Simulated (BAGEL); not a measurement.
# C2H5N (N-methylmethanimine), step by step

We compute a single-point energy (HF/6-31+G*), then the energy (NEVPT2(2,2)/6-31+G*) of C2H5N (N-methylmethanimine). 

The calculation is run with BAGEL 1.2.2.

3 further runs of the same task are left out: 3 set aside as unsound or not needed.

**Measured values to compare with.**

NIST CCCBDB quotes, for the gas: dipole moment 1.53 D.

The runs below are set against these values where they give the same quantity.

## Step 1: The molecule

C2H5N: 8 atoms, total charge 0, spin state singlet. As SMILES, `C=NC`. Geometry: relaxed at PBE0-D4/def2-TZVP.

Bond lengths: C1–N2 1.257 Å, N2–C3 1.439 Å, C1–H4 1.100 Å, C1–H5 1.090 Å, C3–H6 1.100 Å, C3–H7 1.093 Å, C3–H8 1.093 Å. Angles: C1–N2–C3 117.9°, N2–C1–H4 123.2°, N2–C1–H5 119.4°, N2–C3–H6 113.7°, N2–C3–H7 109.0°, N2–C3–H8 109.1°, H4–C1–H5 117.3°, H6–C3–H7 109.1°, H6–C3–H8 109.1°, H7–C3–H8 106.7°.

## Step 2: The energy at HF/6-31+G(d) (density fitting with svp-jkfit, spherical functions) (run 1)

Input file hf.json:

```json
{ "bagel": [

{
  "title": "molecule",
  "basis": "6-31+gs.json",
  "df_basis": "svp-jkfit",
  "angstrom": false,
  "geometry": [
    { "atom": "C", "xyz": [    -1.34227247,     1.41464898,    -1.49156083 ] },
    { "atom": "N", "xyz": [     0.84281785,     0.59224017,    -1.05522307 ] },
    { "atom": "C", "xyz": [     1.17862218,    -1.06580553,     1.07355341 ] },
    { "atom": "H", "xyz": [    -2.99559385,     0.93012320,    -0.32862337 ] },
    { "atom": "H", "xyz": [    -1.64897502,     2.67169479,    -3.09329269 ] },
    { "atom": "H", "xyz": [    -0.57239804,    -1.43468007,     2.13104415 ] },
    { "atom": "H", "xyz": [     1.95813421,    -2.86123433,     0.41196030 ] },
    { "atom": "H", "xyz": [     2.57966513,    -0.24679823,     2.35214211 ] }
  ]
},

{
  "title": "hf"
},

{
  "title": "print",
  "file": "orbitals.molden",
  "orbitals": true
}

]}
```

The basis set 6-31+G* is read from a file made from the Basis Set Exchange's data (not shown).

Started as:

```
$ BAGEL_NUM_THREADS=1 BAGEL hf.json > hf.out
```

What it wrote:

```text
* using 1 threads per process

  ===============================================================
  ===============================================================

  *** Geometry ***

  { "atom" : "C", "xyz" : [     -1.342272,      1.414649,     -1.491561 ] },
  { "atom" : "N", "xyz" : [      0.842818,      0.592240,     -1.055223 ] },
  { "atom" : "C", "xyz" : [      1.178622,     -1.065806,      1.073553 ] },
  { "atom" : "H", "xyz" : [     -2.995594,      0.930123,     -0.328623 ] },
  { "atom" : "H", "xyz" : [     -1.648975,      2.671695,     -3.093293 ] },
  { "atom" : "H", "xyz" : [     -0.572398,     -1.434680,      2.131044 ] },
  { "atom" : "H", "xyz" : [      1.958134,     -2.861234,      0.411960 ] },
  { "atom" : "H", "xyz" : [      2.579665,     -0.246798,      2.352142 ] },

  Number of auxiliary basis functions:      317

  Since a DF basis is specified, we compute 2- and 3-index integrals:
    o Being stored without compression. Storage requirement is 0.010 GB

  Number of basis functions:       64
  Number of electrons      :       24

    * METHOD: MOLECULE                             0.07

  *** RHF ***

  === Nuclear Repulsion ===
    72.5132543393

      * DIIS with orbital gradients will be used.

  === RHF iteration (6-31+gs.json) ===
      0       -132.92413565          0.02355476           0.01
      1       -133.01494621          0.01471778           0.01
      2       -133.06197262          0.00277022           0.01
      3       -133.06416200          0.00068501           0.01
      4       -133.06431062          0.00018201           0.01
      5       -133.06433919          0.00006467           0.01
      6       -133.06434247          0.00001904           0.01
      7       -133.06434267          0.00000640           0.01
      8       -133.06434269          0.00000206           0.01
      9       -133.06434269          0.00000053           0.01
     10       -133.06434269          0.00000018           0.01
     11       -133.06434269          0.00000006           0.01
     12       -133.06434269          0.00000002           0.01
     13       -133.06434269          0.00000001           0.01
    * SCF iteration converged.

    * Permanent dipole moment:
           (    0.623185,     0.136901,    -0.374821) a.u.

    * METHOD: HF                                   0.26

    * METHOD: PRINT                                0.01

  ===============================================================
```

Wall time 0.5 s (1 thread of Arm Neoverse V2, shared host).

## Step 3: The energy at NEVPT2(2,2)/6-31+G(d) (density fitting with svp-jkfit, spherical functions) (run 2)

Input file job.json:

```json
{ "bagel": [

{
  "title": "molecule",
  "basis": "6-31+gs.json",
  "df_basis": "svp-jkfit",
  "angstrom": false,
  "geometry": [
    { "atom": "C", "xyz": [ -1.34227247,  1.41464898, -1.49156083 ] },
    { "atom": "N", "xyz": [  0.84281785,  0.59224017, -1.05522307 ] },
    { "atom": "C", "xyz": [  1.17862218, -1.06580553,  1.07355341 ] },
    { "atom": "H", "xyz": [ -2.99559385,  0.93012320, -0.32862337 ] },
    { "atom": "H", "xyz": [ -1.64897502,  2.67169479, -3.09329269 ] },
    { "atom": "H", "xyz": [ -0.57239804, -1.43468007,  2.13104415 ] },
    { "atom": "H", "xyz": [  1.95813421, -2.86123433,  0.41196030 ] },
    { "atom": "H", "xyz": [  2.57966513, -0.24679823,  2.35214211 ] }
  ]
},
{ "title": "hf", "charge": 0 },
{
  "title": "nevpt2",
  "nstate": 1,
  "nact": 2,
  "nclosed": 11,
  "charge": 0,
  "active": [11, 21],
  "maxiter": 200,
  "natocc": true,
  "ncore": 3
}

]}
```

The basis set 6-31+G* is read from a file made from the Basis Set Exchange's data (not shown).

Started as:

```
$ BAGEL_NUM_THREADS=1 BAGEL job.json > job.out
```

What it wrote:

```text
* using 1 threads per process

  ===============================================================
  ===============================================================

  *** Geometry ***

  { "atom" : "C", "xyz" : [     -1.342272,      1.414649,     -1.491561 ] },
  { "atom" : "N", "xyz" : [      0.842818,      0.592240,     -1.055223 ] },
  { "atom" : "C", "xyz" : [      1.178622,     -1.065806,      1.073553 ] },
  { "atom" : "H", "xyz" : [     -2.995594,      0.930123,     -0.328623 ] },
  { "atom" : "H", "xyz" : [     -1.648975,      2.671695,     -3.093293 ] },
  { "atom" : "H", "xyz" : [     -0.572398,     -1.434680,      2.131044 ] },
  { "atom" : "H", "xyz" : [      1.958134,     -2.861234,      0.411960 ] },
  { "atom" : "H", "xyz" : [      2.579665,     -0.246798,      2.352142 ] },

  Number of auxiliary basis functions:      317

  Since a DF basis is specified, we compute 2- and 3-index integrals:
    o Being stored without compression. Storage requirement is 0.010 GB

  Number of basis functions:       64
  Number of electrons      :       24

    * METHOD: MOLECULE                             0.08

  *** RHF ***

  === Nuclear Repulsion ===
    72.5132543393

      * DIIS with orbital gradients will be used.

  === RHF iteration (6-31+gs.json) ===
      0       -132.92413565          0.02355476           0.01
      1       -133.01494621          0.01471778           0.01
      2       -133.06197262          0.00277022           0.01
      3       -133.06416200          0.00068501           0.01
      4       -133.06431062          0.00018201           0.01
      5       -133.06433919          0.00006467           0.01
      6       -133.06434247          0.00001904           0.01
      7       -133.06434267          0.00000640           0.01
      8       -133.06434269          0.00000206           0.01
      9       -133.06434269          0.00000053           0.01
     10       -133.06434269          0.00000018           0.01
     11       -133.06434269          0.00000006           0.01
     12       -133.06434269          0.00000002           0.01
     13       -133.06434269          0.00000001           0.01
    * SCF iteration converged.

    * Permanent dipole moment:
           (    0.623185,     0.136901,    -0.374821) a.u.

    * METHOD: HF                                   0.26

    * freezing 3 orbitals
  ---------------------------
      CASSCF calculation
  ---------------------------

    ==== Active orbitals : =====
         Orbital 11
         Orbital 21
    ============================

    * nstate   :      1
    * nclosed  :     11
    * nact     :      2
    * nvirt    :     51
  === CASSCF iteration (6-31+gs.json) ===

    * Using the second-order algorithm

      0  0      -133.06979067     1.20e-03      0.01

      1  0      -133.09245820     2.12e-03      0.08

      2  0      -133.09621460     6.92e-04      0.09

      3  0      -133.09632864     2.30e-04      0.09

      4  0      -133.09633361     8.32e-05      0.08

      5  0      -133.09633411     2.97e-05      0.09

      6  0      -133.09633418     1.05e-05      0.08

      7  0      -133.09633418     3.70e-06      0.09

      8  0      -133.09633418     1.30e-06      0.08

      9  0      -133.09633418     4.57e-07      0.08

     10  0      -133.09633418     1.61e-07      0.08

     11  0      -133.09633418     5.65e-08      0.07

     12  0      -133.09633418     1.99e-08      0.06

     13  0      -133.09633418     6.99e-09      0.06

    * Second-order optimization converged. *

     guess   0:   closed 1.                   open ..

  === FCI iteration ===

      0  0      -133.06324005     7.78e-02      0.00
      1  0      -133.09630057     2.10e-03      0.00
      2  0 *    -133.09633418     1.21e-16      0.00

     * ci vector, state   0, <S^2> = 0.0000
       2.     0.9781335470
       .2    -0.2079777973

  === DF-NEVPT2 calculation ===

    * 3-index integral transformation done
    * assembly done

      NEVPT2 correlation energy:   -0.3867448339      0.07

          (+0)     -0.2745977986
          (+0)'    -0.0435311488
          (+1)     -0.0113069192
          (+1)'    -0.0000000000
          (+2)     -0.0013499043
          (-1)     -0.0515319330
          (-1)'     0.0000000000
          (-2)     -0.0044271299

      NEVPT2 total energy:       -133.4830790185

    * METHOD: NEVPT2                               1.18

  ===============================================================
```

Run time: 1.7 s. Hardware: 1 thread of Arm Neoverse V2, shared host.

## Step 4: What came out

| quantity | value |
| --- | --- |
| run 1, HF/6-31+G*: total energy | -133.06434 Eh |
| run 1, HF/6-31+G*: dipole moment | 1.88 D |
| run 1, HF/6-31+G*: HOMO energy | -11.14 eV |
| run 1, HF/6-31+G*: LUMO energy | 2.23 eV |
| run 1, HF/6-31+G*: HOMO–LUMO gap | 13.36 eV |
| run 2, NEVPT2(2,2)/6-31+G*: total energy | -133.48308 Eh |

In words: At HF/6-31+G*: Experiment gives 1.53 D for the dipole moment (NIST CCCBDB), so the computed value is 0.35 D (23 %) too high.
